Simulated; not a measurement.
Space group F-43m (No. 216); a = b = c = 5.444 Å, α = β = γ = 90.00°

```json
[
 {"atom": "S", "site": "4d", "symmetry": "-43m", "x": "0.7500", "y": "0.7500", "z": "0.7500"},
 {"atom": "Zn", "site": "4a", "symmetry": "-43m", "x": "0.0000", "y": "0.0000", "z": "0.0000"}
]
```
(The calculation used a cell of 2 atoms; values per cell refer to that cell.)

Another polymorph of this substance is known too; which is more stable was not tested here. Dynamical quadrupoles are not included, which affects long acoustic waves in this non-centrosymmetric crystal.

Problem. Estimate the lattice thermal conductivity at 300 K from the linearised phonon Boltzmann equation (three-phonon plus isotope scattering), PBE (third-order constants from a 54-atom supercell out to 5.0 Å, harmonic mesh 6×6×6, k mesh 6×6×6, scattering mesh 17×17×17).

Solution. κ = 37 W/(m K). The result is for a perfect infinite crystal and omits four-phonon processes.

Computed at 300 K against measurement: lattice thermal conductivity 37 computed, 27 measured W/(m K) (+36 %; Cormac Toher, Corey Oses, Jose J. Plata et al., Physical Review Materials (2017), arXiv:1611.05714).

The program is an electronic-structure code.
